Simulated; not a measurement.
# Bulk modulus B0 of some bcc solids

Method: PBE-D3(BJ) (plane waves, PAW). References are measured values corrected to a static lattice or taken at low temperature (these still hold zero-point motion).

Values in GPa.

| solid | reference | PBE-D3(BJ) | error (%) |
|---|---|---|---|
| bcc W | 312 (300–328) | 318 | +1.9 |
| bcc Cs | 2.11 (2.11–2.35) | 2.16 | +2.4 |
| bcc Mo | 265 (265–278) | 276 | +4.2 |
| bcc Ta | 198 | 206 | +4.0 |
| bcc Fe | 174 | 212 | +22 |
| bcc K | 3.75 | 4.15 | +10.7 |

Over these 6 solids the mean error is +7.5 %, the mean absolute error 7.5 % (median 4.1 %), and the worst case bcc Fe at +22 %; the value is too high in 6 of 6 cases.

Spin–orbit coupling is left out, also for the solids with elements from indium on (bcc W, bcc Cs, bcc Ta); its size isn't shown.

Brackets give the range of our sources, which can hold other temperatures.

Differences are worked out from the printed values.

Each level is taken at its own relaxed cell. The program's density-functional and Hartree–Fock values are scalar-relativistic unless marked +SOC, with PAW data made under PBE.

The program's runs of these crystals have no spin polarisation, but for bcc Fe.

Density-functional runs with spin start from parallel moments for bcc Fe.

Not in this set, of the bcc solids with a reference value in our tables and a result at some level: 5 for no value at PBE-D3(BJ) (not run, a failed fit, an unstable or unbound cell, or a value held back for tests); 2 for sources at odds (antiferromagnetic bcc Cr, bcc Rb). These can be a level's worst cases. Layered and molecular crystals are counted apart. The metals Ce to Yb are counted apart.

References as tabulated in Levämäki et al. (2014), arXiv:1402.3671; doi:10.1021/acs.jctc.3c00612.

The program is a quantum-chemistry and plane-wave code.
